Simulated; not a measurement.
# C2H2N2O: one molecule under many settings

Aim: run C2H2N2O under a spread of inputs, and see what each costs and gives.

Method: the settings change from run to run; program: unnamed code, Gaussian basis.

### 1 The molecule

The structure was relaxed beforehand with PBE0-D4 in a triple-zeta def2 set.

SMILES `c1nnco1`, 7 atoms, charge 0, spin multiplicity 1.

Atoms are counted from 1 here; the program's logs count them from 0.

Bond lengths: C1–N2 1.282 Å, C1–O5 1.348 Å, C1–H6 1.078 Å, N2–N3 1.386 Å, N3–C4 1.282 Å, C4–O5 1.348 Å, C4–H7 1.078 Å. Angles: N2–C1–O5 113.2°, N2–C1–H6 128.5°, O5–C1–H6 118.2°, C1–N2–N3 105.9°, N2–N3–C4 105.9°, N3–C4–O5 113.2°, N3–C4–H7 128.5°, O5–C4–H7 118.2°, C1–O5–C4 101.7°.

### 2 B3LYP/6-31G*

This run has multiplicity 3, a grid of angular degree 11, D4 dispersion, the search for lower states set to off.

in.yaml

```yaml
crystal:
  periodic: [false, false, false]
  atoms:
    - {symbol: C, position_ang: [-0.220075, 0.735777, 0.717496]}
    - {symbol: N, position_ang: [-1.096728, 0.696670, -0.216746]}
    - {symbol: N, position_ang: [-0.686383, -0.305269, -1.082046]}
    - {symbol: C, position_ang: [0.398735, -0.775004, -0.587349]}
    - {symbol: O, position_ang: [0.766435, -0.168247, 0.558276]}
    - {symbol: H, position_ang: [-0.185007, 1.382727, 1.578831]}
    - {symbol: H, position_ang: [1.023023, -1.566644, -0.968462]}
basis:
  gaussian: {orbitals: "6-31G*", final_grid: {core_spheres: 5, valence_spheres: 4, degree: 11}}
magnetization: {spin_polarized: true, initial_magnetization: 2}
hamiltonian: {xc: {name: B3LYP}, dispersion: d4}
scf: {lower_state_search: off}
```

On the command line:

```bash
$ dft run in.yaml --threads 2 --pin off --events-out ev --progress --plain --max-ram 32768MiB --backend cpu
```

Output:

```text
Functional definition: B3LYP
  name "B3LYP"
  cite "Stephens, Devlin, Chabalowski & Frisch, J. Phys. Chem. 98, 11623 (1994) doi:10.1021/j100096a001"
  cite "Becke, Phys. Rev. A 38, 3098 (1988) doi:10.1103/PhysRevA.38.3098"
  cite "Lee, Yang & Parr, Phys. Rev. B 37, 785 (1988) doi:10.1103/PhysRevB.37.785"
  cite "Vosko, Wilk & Nusair, Can. J. Phys. 58, 1200 (1980) doi:10.1139/p80-159"
  parameter a0 = 0.2
  parameter ax = 0.72
  parameter ac = 0.81
  exchange = (1 - a0 - ax)*slater_x + ax*b88_x + a0*exact_x
  correlation = (1 - ac)*vwn_rpa_c + ac*lyp_c
these checks for a lower state are left out or cut short: stability, starts, cluster_reference, orbital_swaps, neighbouring_geometries, increment
757 factors; integrals over basis functions are off by at most 7.0e-4 eV
mean field evaluation 1: about -7123.4156 eV, gradient 2.7e1 eV
mean field evaluation 2: about -7123.3902 eV, gradient 2.9e1 eV
mean field evaluation 4: about -7126.4843 eV, gradient 1.1e0 eV
mean field evaluation 8: about -7126.7457 eV, gradient 6.0e-2 eV
mean field evaluation 16: about -7126.7457 eV, gradient 7.6e-5 eV
mean field -7126.74573986 eV, -261.9030752581 hartree, gradient 8.7e-6 eV, S^2 2.005574; 0 other end points of the search recorded, 0 dependent functions left out
reference -7126.74603194 eV, -261.9030859919 hartree; 19, 17 occupied and 60, 62 virtual orbitals, 757 factors
Total energy: -7126.95975872 eV, -261.9109403063 hartree
Checks for a lower state left out: stability, starts, cluster_reference, orbital_swaps, neighbouring_geometries, increment
```

Run time: 0.75 s. Hardware: 2 threads of AMD EPYC 7R13, shared host.

⟨S²⟩ 2.006.

### 3 PBEsol/def2-SVP

Set apart from the defaults: atoms shaken by 0.03 Å, D3(BJ) dispersion, high accuracy.

in.yaml

```yaml
crystal:
  periodic: [false, false, false]
  atoms:
    - {symbol: C, position_ang: [-0.246059, 0.744343, 0.724776]}
    - {symbol: N, position_ang: [-1.097777, 0.654766, -0.235481]}
    - {symbol: N, position_ang: [-0.686005, -0.279530, -1.069492]}
    - {symbol: C, position_ang: [0.442366, -0.767043, -0.622241]}
    - {symbol: O, position_ang: [0.698475, -0.140164, 0.559295]}
    - {symbol: H, position_ang: [-0.177686, 1.406664, 1.582439]}
    - {symbol: H, position_ang: [1.057984, -1.580894, -0.956390]}
basis:
  gaussian: {orbitals: def2-SVP}
hamiltonian: {xc: {name: PBEsol}, dispersion: d3bj}
accuracy: high
```

Launched as before.

Output:

```text
Functional definition: PBEsol
  name "PBEsol"
  cite "Perdew et al., Phys. Rev. Lett. 100, 136406 (2008) doi:10.1103/PhysRevLett.100.136406"
  cite "Perdew, Burke & Ernzerhof, Phys. Rev. Lett. 77, 3865 (1996) doi:10.1103/PhysRevLett.77.3865"
  parent pbesol
  exchange = pbesol_x
  correlation = pbesol_c
1915 factors; integrals over basis functions are off by at most 3.3e-9 eV
mean field evaluation 1: about -7087.8086 eV, gradient 4.4e1 eV
mean field evaluation 2: about -7078.9144 eV, gradient 7.6e1 eV
mean field evaluation 4: about -7092.2695 eV, gradient 6.2e0 eV
mean field evaluation 8: about -7092.3360 eV, gradient 6.5e-1 eV
mean field evaluation 16: about -7092.3368 eV, gradient 2.6e-5 eV
mean field -7092.33680991 eV, -260.6385704056 hartree, gradient 4.8e-8 eV, S^2 0.000000; 0 other end points of the search recorded, 0 dependent functions left out
reference -7092.33681213 eV, -260.6385704871 hartree; 18, 18 occupied and 62, 62 virtual orbitals, 1915 factors
Total energy: -7092.37846004 eV, -260.6401010198 hartree
```

It took 2.4 s on 2 threads of AMD EPYC 7R13, shared host.

### 4 wPBEh/def2-SVP

Set apart from the defaults: the search for lower states set to full.

in.yaml

```yaml
crystal:
  periodic: [false, false, false]
  atoms:
    - {symbol: C, position_ang: [-0.220075, 0.735777, 0.717496]}
    - {symbol: N, position_ang: [-1.096728, 0.696670, -0.216746]}
    - {symbol: N, position_ang: [-0.686383, -0.305269, -1.082046]}
    - {symbol: C, position_ang: [0.398735, -0.775004, -0.587349]}
    - {symbol: O, position_ang: [0.766435, -0.168247, 0.558276]}
    - {symbol: H, position_ang: [-0.185007, 1.382727, 1.578831]}
    - {symbol: H, position_ang: [1.023023, -1.566644, -0.968462]}
basis:
  gaussian: {orbitals: def2-SVP}
hamiltonian: {xc: {name: wPBEh}}
scf: {lower_state_search: full}
```

The command is unchanged.

Output:

```text
Functional definition: wPBEh
  name "wPBEh"
  cite "Heyd, Scuseria & Ernzerhof, J. Chem. Phys. 118, 8207 (2003) doi:10.1063/1.1564060"
  cite "Krukau, Vydrov, Izmaylov & Scuseria, J. Chem. Phys. 125, 224106 (2006) doi:10.1063/1.2404663"
  cite "Heyd & Scuseria, J. Chem. Phys. 120, 7274 (2004) doi:10.1063/1.1668634"
  cite "Ernzerhof & Perdew, J. Chem. Phys. 109, 3313 (1998) doi:10.1063/1.476928"
  cite "Perdew, Burke & Ernzerhof, Phys. Rev. Lett. 77, 3865 (1996) doi:10.1103/PhysRevLett.77.3865"
  parent pbe
  parameter a = 0.25
  parameter omega = 0.11/bohr
  exchange = wpbe_x - a*pbe_x_sr(omega) + a*exact_x_sr(omega)
  correlation = pbe_c
919 factors; their error is unknown
64 factors; integrals over basis functions are off by at most 2.8e-7 eV
mean field evaluation 1: about -7116.4426 eV, gradient 3.6e1 eV
mean field evaluation 2: about -7113.0725 eV, gradient 5.3e1 eV
mean field evaluation 4: about -7119.3716 eV, gradient 3.9e0 eV
mean field evaluation 8: about -7119.4060 eV, gradient 2.6e-2 eV
mean field evaluation 16: about -7119.3931 eV, gradient 1.3e-5 eV
mean field -7119.39308520 eV, -261.6328701830 hartree, gradient 1.4e-5 eV, S^2 0.000000; 0 other end points of the search recorded, 0 dependent functions left out
reference -7119.39310914 eV, -261.6328710628 hartree; 18, 18 occupied and 62, 62 virtual orbitals, 919 factors
Total energy: -7119.39310914 eV, -261.6328710628 hartree
```

Wall time 1.3 s (2 threads of AMD EPYC 7R13, shared host).

### 5 SVWN5/STO-3G

Options: charge -1, multiplicity 2, atoms shaken by 0.03 Å, high accuracy.

in.yaml

```yaml
crystal:
  periodic: [false, false, false]
  atoms:
    - {symbol: C, position_ang: [-0.192093, 0.735021, 0.715069]}
    - {symbol: N, position_ang: [-1.129166, 0.710233, -0.271704]}
    - {symbol: N, position_ang: [-0.727986, -0.299978, -1.108847]}
    - {symbol: C, position_ang: [0.394099, -0.757951, -0.621933]}
    - {symbol: O, position_ang: [0.795126, -0.221273, 0.544528]}
    - {symbol: H, position_ang: [-0.186462, 1.381419, 1.563054]}
    - {symbol: H, position_ang: [0.964843, -1.514138, -0.993537]}
basis:
  gaussian: {orbitals: STO-3G}
total_charge: -1
magnetization: {spin_polarized: true, initial_magnetization: 1}
hamiltonian: {xc: {name: SVWN5}}
accuracy: high
output: {forces: true}
```

Same command.

Output:

```text
Functional definition: SVWN5
  name "SVWN5"
  cite "Dirac, Proc. Camb. Phil. Soc. 26, 376 (1930) doi:10.1017/S0305004100016108"
  cite "Slater, Phys. Rev. 81, 385 (1951) doi:10.1103/PhysRev.81.385"
  cite "Vosko, Wilk & Nusair, Can. J. Phys. 58, 1200 (1980) doi:10.1139/p80-159"
  exchange = slater_x
  correlation = vwn5_c
567 factors; integrals over basis functions are off by at most 2.3e-8 eV
mean field evaluation 1: about -6970.3305 eV, gradient 2.9e1 eV
mean field evaluation 2: about -6923.6072 eV, gradient 8.8e1 eV
mean field evaluation 4: about -6975.1453 eV, gradient 1.3e1 eV
mean field evaluation 8: about -6976.2519 eV, gradient 2.2e-1 eV
mean field evaluation 16: about -6976.1588 eV, gradient 1.5e-4 eV
mean field -6976.15881834 eV, -256.3691079637 hartree, gradient 4.1e-8 eV, S^2 0.752630; 1 other end points of the search recorded, 0 dependent functions left out
the calculation of the forces begins
reference -6976.15881994 eV, -256.3691080226 hartree; 19, 18 occupied and 8, 9 virtual orbitals, 567 factors
Total energy: -6976.15881994 eV, -256.3691080226 hartree
Atom 0 at    -0.192093     0.735021     0.715069 Å, force    -0.940135     1.800252     1.067339 eV/Å
Atom 1 at    -1.129166     0.710233    -0.271704 Å, force    -2.630788     1.451525    -0.483525 eV/Å
Atom 2 at    -0.727986    -0.299978    -1.108847 Å, force    -3.579407     0.460882    -3.290051 eV/Å
Atom 3 at     0.394099    -0.757951    -0.621933 Å, force     0.673497    -1.315371    -1.185272 eV/Å
Atom 4 at     0.795126    -0.221273     0.544528 Å, force     4.269344    -0.047424     4.413677 eV/Å
Atom 5 at    -0.186462     1.381419     1.563054 Å, force     0.198067     0.491751     0.906760 eV/Å
Atom 6 at     0.964843    -1.514138    -0.993537 Å, force     2.009422    -2.841616    -1.428927 eV/Å
Dipole moment:     0.452829    -0.139320     0.298915 e Å
```

Wall time 1.2 s (2 threads of AMD EPYC 7R13, shared host).

Largest force 6.141 eV/Å, ⟨S²⟩ 0.753.

### 6 SPW92/pcseg-2

Options: unrestricted orbitals, the search for lower states set to off.

in.yaml

```yaml
crystal:
  periodic: [false, false, false]
  atoms:
    - {symbol: C, position_ang: [-0.220075, 0.735777, 0.717496]}
    - {symbol: N, position_ang: [-1.096728, 0.696670, -0.216746]}
    - {symbol: N, position_ang: [-0.686383, -0.305269, -1.082046]}
    - {symbol: C, position_ang: [0.398735, -0.775004, -0.587349]}
    - {symbol: O, position_ang: [0.766435, -0.168247, 0.558276]}
    - {symbol: H, position_ang: [-0.185007, 1.382727, 1.578831]}
    - {symbol: H, position_ang: [1.023023, -1.566644, -0.968462]}
basis:
  gaussian: {orbitals: pcseg-2}
magnetization: {spin_polarized: true, initial_magnetization: 0}
hamiltonian: {xc: {name: SPW92}}
scf: {lower_state_search: off}
output: {forces: true}
```

The command is unchanged.

Output:

```text
Functional definition: SPW92
  name "SPW92"
  cite "Dirac, Proc. Camb. Phil. Soc. 26, 376 (1930) doi:10.1017/S0305004100016108"
  cite "Slater, Phys. Rev. 81, 385 (1951) doi:10.1103/PhysRev.81.385"
  cite "Perdew & Wang, Phys. Rev. B 45, 13244 (1992) doi:10.1103/PhysRevB.45.13244"
  exchange = slater_x
  correlation = pw_c
these checks for a lower state are left out or cut short: stability, starts, cluster_reference, orbital_swaps, neighbouring_geometries, increment
882 factors; their error is unknown
mean field evaluation 1: about -7070.6934 eV, gradient 4.1e1 eV
mean field evaluation 2: about -7054.6639 eV, gradient 7.1e1 eV
mean field evaluation 4: about -7077.6220 eV, gradient 6.8e0 eV
mean field evaluation 8: about -7077.7972 eV, gradient 1.7e-1 eV
mean field evaluation 16: about -7077.7295 eV, gradient 1.8e-4 eV
mean field -7077.72948299 eV, -260.1017610427 hartree, gradient 2.2e-6 eV, S^2 0.000000; 0 other end points of the search recorded, 0 dependent functions left out
the calculation of the forces begins
reference -7077.72951847 eV, -260.1017623465 hartree; 18, 18 occupied and 160, 160 virtual orbitals, 882 factors
Total energy: -7077.72951847 eV, -260.1017623465 hartree
Atom 0 at    -0.220075     0.735777     0.717496 Å, force     0.138074    -0.143239    -0.044236 eV/Å
Atom 1 at    -1.096728     0.696670    -0.216746 Å, force    -0.110319    -0.184861    -0.346418 eV/Å
Atom 2 at    -0.686383    -0.305269    -1.082046 Å, force    -0.297714     0.274380     0.049156 eV/Å
Atom 3 at     0.398735    -0.775004    -0.587349 Å, force     0.035936     0.105075     0.170927 eV/Å
Atom 4 at     0.766435    -0.168247     0.558276 Å, force     0.002506    -0.000493     0.001800 eV/Å
Atom 5 at    -0.185007     1.382727     1.578831 Å, force     0.012589     0.226526     0.302020 eV/Å
Atom 6 at     1.023023    -1.566644    -0.968462 Å, force     0.218929    -0.277390    -0.133249 eV/Å
Dipole moment:     0.538256    -0.118144     0.392053 e Å
Checks for a lower state left out: stability, starts, cluster_reference, orbital_swaps, neighbouring_geometries, increment
```

Wall time 1.9 s (2 threads of AMD EPYC 7R13, shared host).

Largest force 0.408 eV/Å, dipole 3.25 D, ⟨S²⟩ 0.000.

(Part 1 of 2 ends here.)
